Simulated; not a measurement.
According to the unnamed program at the r²SCAN level (PAW), HfS$_{2}$ in the CdI2 type structure (P-3m1) relaxes to a = 3.648 Å, c = 6.133 Å. Hf has 6 nearest neighbours from 2.55 Å (octahedral); S has 3 nearest neighbours from 2.55 Å (trigonal pyramidal). Against the elements it lies at -1803 meV/atom, with no fitted shifts.

It is gapped at this level: 1.55 eV (indirect).

Measured, for comparison: gap (eV) 1.80 [fundamental, indirect; temperature not stated; as given in Miłosz Rybak, Tomasz Woźniak, Magdalena Birowska et al., Nanomaterials (2022), arXiv:2210.12074] against 1.55 (no spin–orbit coupling); a (Å) 3.635 [temperature not stated; as given in Torbjörn Björkman, The Journal of Chemical Physics (2014), arXiv:1406.2436] against 3.648; c (Å) 5.830 [temperature not stated; as given in Torbjörn Björkman, The Journal of Chemical Physics (2014), arXiv:1406.2436] against 6.133. The calculation is for a static lattice.

The r²SCAN relaxation kept the symmetry of its start. No spin polarisation was allowed. A crystal of weakly bound layers computed without a dispersion correction: the cell and the soft elastic constants depend strongly on that. The references are the lowest solids computed at this level, not always the standard phases. Scalar-relativistic: spin–orbit coupling is off unless named, which matters more the heavier the elements.

Potentials: the earlier of the program's two PAW sets. The files were generated under PBE; for other functionals the program regenerates the frozen cores, and for LDA and PBEsol the local potential too.
